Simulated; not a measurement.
### Question
MgF2 (rutile, P4_2/mnm) is relaxed with plane-wave PAW LDA. What lattice parameters of the conventional cell result?

### Answer
a = 4.557 Å, c = 3.014 Å.

### Question
Give the free coordinates with the occupied sites.

### Answer
In one choice of origin and axes:

```
atom  site  symmetry       x       y       z
----  ----  --------  ------  ------  ------
Mg      2a      m.mm  0.0000  0.0000  0.0000
F       4f      m.2m  0.3030  0.3030  0.0000
```

### Question
Is it a metal or does it have a gap at this level?

### Answer
A gap of 7.08 eV, direct.

Measured, for comparison: gap (eV) 12.40 [temperature not stated; as given in Andrés Aguado, Andrés Ayuela, José M. López et al., Journal of the Physical Society of Japan (1999), arXiv:cond-mat/9901145] against 7.08. The calculation is for a static lattice.

The LDA relaxation kept the symmetry of its start.

Potentials: the earlier of the program's two PAW sets. The files were generated under PBE; for other functionals the program regenerates the frozen cores, and for LDA and PBEsol the local potential too.
